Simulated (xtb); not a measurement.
# C4H4O (furan): GFN1-xTB

Wanted: an optimisation with harmonic vibrations of C4H4O (furan). 

The results are computed with xtb 6.7.1.

4 further runs of the same task are left out: 4 set aside as unsound or not needed.

**What was measured.**

NIST CCCBDB quotes, for the gas: dipole moment 0.66 D.

How close the calculation comes is told below.

### Step 1. The structure to begin with

C4H4O has 9 atoms, charge 0, and is taken as a singlet. SMILES: `c1ccoc1`. Geometry: relaxed at PBE0-D4/def2-TZVP. The run starts from this shape.

Bond lengths: C1–C2 1.427 Å, C2–C3 1.353 Å, C3–O4 1.351 Å, C1–C5 1.353 Å, O4–C5 1.351 Å, C1–H6 1.078 Å, C2–H7 1.078 Å, C3–H8 1.077 Å, C5–H9 1.077 Å. Some angles: C1–C2–C3 106.0°, C2–C1–C5 106.0°, C2–C3–O4 110.5°, C3–O4–C5 107.0°, C1–C5–O4 110.5°, C1–C2–H7 127.6°, C3–C2–H7 126.5°, C2–C1–H6 127.6°, C5–C1–H6 126.5°, C2–C3–H8 133.4°.

### Step 2. An optimisation with harmonic vibrations at GFN1-xTB

geom.xyz

```xyz
9
C4H4O
C      0.28110     0.97740    -0.08400
C      0.81760    -0.24880    -0.57960
C     -0.00050    -1.22480    -0.12260
O     -1.00100    -0.69740     0.61640
C     -0.81730     0.64110     0.63090
H      0.66360     1.97310    -0.24090
H      1.69430    -0.38230    -1.19280
H     -0.00660    -2.29660    -0.23070
H     -1.54260     1.21200     1.18630
```

Started as:

```console
$ xtb geom.xyz --ohess vtight --gfn 1 --parallel 1 > xtb.out 2> xtb.err
```

The log of the run:

```text
* xtb version 6.7.1
[...]
          :  # basis functions                  28          :
[...]
          :  # electrons                        26          :
[...]
          :  Hamiltonian                  GFN1-xTB          :
[...]
          :  net charge                          0          :
          :  unpaired electrons                  0          :
[...]
   *** convergence criteria satisfied after 9 iterations ***
[...]
   *** GEOMETRY OPTIMIZATION CONVERGED AFTER 7 ITERATIONS ***
[...]
   *** convergence criteria satisfied after 3 iterations ***
[...]
         ::                     SUMMARY                     ::
         :::::::::::::::::::::::::::::::::::::::::::::::::::::
         :: total energy             -15.286292900238 Eh    ::
         :: gradient norm              0.000043042071 Eh/a0 ::
         :: HOMO-LUMO gap              4.866912240715 eV    ::
         ::.................................................::
         :: SCC energy               -15.486696845252 Eh    ::
         :: -> electrostatic           0.022871172930 Eh    ::
         :: repulsion energy           0.202998408426 Eh    ::
         :: dispersion energy         -0.002594463412 Eh    ::
         :: halogen bond corr.         0.000000000000 Eh    ::
         :: add. restraining           0.000000000000 Eh    ::
         :: total charge              -0.000000000000 e     ::
         :::::::::::::::::::::::::::::::::::::::::::::::::::::
[...]
        13        2.0000           -0.4177304             -11.3670 (HOMO)
        14                         -0.2388746              -6.5001 (LUMO)
[...]
 projected vibrational frequencies (cm⁻¹)
eigval :       -0.00    -0.00    -0.00    -0.00     0.00     0.00
eigval :      583.52   595.44   743.20   761.14   809.55   828.84
eigval :      855.94   866.34  1018.53  1051.96  1080.05  1183.61
eigval :     1196.67  1243.56  1382.28  1466.45  1573.21  3170.73
eigval :     3174.31  3185.12  3194.43
 reduced masses (amu)
   1: 10.64   2: 10.71   3: 12.59   4: 11.34   5: 12.02   6: 11.55   7:  9.79   8: 11.80
   9:  3.36  10:  3.06  11:  3.05  12:  3.43  13: 11.80  14: 11.28  15:  3.79  16:  3.27
[...]
         ::                  THERMODYNAMIC                  ::
         :::::::::::::::::::::::::::::::::::::::::::::::::::::
         :: total free energy         -15.243644968696 Eh   ::
         ::.................................................::
         :: total energy              -15.286292900238 Eh   ::
         :: zero point energy           0.068265019297 Eh   ::
         :: G(RRHO) w/o ZPVE           -0.025617087755 Eh   ::
         :: G(RRHO) contrib.            0.042647931542 Eh   ::
         :::::::::::::::::::::::::::::::::::::::::::::::::::::
[...]
          | TOTAL ENERGY              -15.286292900238 Eh   |
          | TOTAL ENTHALPY            -15.213303665126 Eh   |
          | TOTAL FREE ENERGY         -15.243644968696 Eh   |
          | GRADIENT NORM               0.000043029171 Eh/α |
[...]
```

Standard error:

```text
normal termination of xtb
```

It also wrote vibspectrum:

```text
$vibrational spectrum
#  mode     symmetry     wave number   IR intensity    selection rules
#                         cm**(-1)      (km*mol⁻¹)        IR
     1                      -0.00         0.00000          -
     2                      -0.00         0.00000          -
     3                      -0.00         0.00000          -
     4                      -0.00         0.00000          -
     5                       0.00         0.00000          -
     6                       0.00         0.00000          -
     7        a            583.52         0.00001         NO
     8        a            595.44        19.10212         YES
     9        a            743.20         0.00004         NO
    10        a            761.14        20.19385         YES
    11        a            809.55         9.02286         YES
    12        a            828.84         0.00002         NO
    13        a            855.94         9.51420         YES
    14        a            866.34         0.96517         YES
    15        a           1018.53        57.01271         YES
    16        a           1051.96         8.23514         YES
    17        a           1080.05        29.81320         YES
    18        a           1183.61        29.17674         YES
    19        a           1196.67         0.66854         YES
    20        a           1243.56         0.09633         YES
    21        a           1382.28         5.19961         YES
    22        a           1466.45        64.43552         YES
    23        a           1573.21         0.89340         YES
    24        a           3170.73         0.00331         NO
    25        a           3174.31         1.01313         YES
    26        a           3185.12         8.44633         YES
    27        a           3194.43         1.29653         YES
$end
```

Run time: 0.46 s. Hardware: 1 thread of Intel Xeon 6975P-C (Granite Rapids), shared host.

### Step 3. Summary of results

At GFN1-xTB:

| quantity | value |
| --- | --- |
| total energy at the end | -15.28629 Eh |
| dipole moment | 0.61 D |
| HOMO energy | -11.37 eV |
| LUMO energy | -6.50 eV |
| HOMO–LUMO gap | 4.87 eV |
| dispersion energy | -6.81 kJ/mol |
| lowest harmonic wavenumber | 584 cm⁻¹ |
| highest harmonic wavenumber | 3194 cm⁻¹ |
| zero-point energy | 179.2 kJ/mol |

What this shows: At the final geometry: Bond lengths: C1–C2 1.423 Å, C2–C3 1.360 Å, C3–O4 1.347 Å, C1–C5 1.360 Å, O4–C5 1.347 Å, C1–H6 1.077 Å, C2–H7 1.077 Å, C3–H8 1.078 Å, C5–H9 1.078 Å. Some angles: C1–C2–C3 106.0°, C2–C1–C5 106.0°, C2–C3–O4 110.4°, C3–O4–C5 107.3°, C1–C5–O4 110.4°, C1–C2–H7 126.8°, C3–C2–H7 127.2°, C2–C1–H6 126.8°, C5–C1–H6 127.2°, C2–C3–H8 132.7°. All 21 modes are real, so the shape is a minimum at this level. The measured dipole moment is 0.66 D (NIST CCCBDB); the computed value is 0.05 D (7 %) too low.
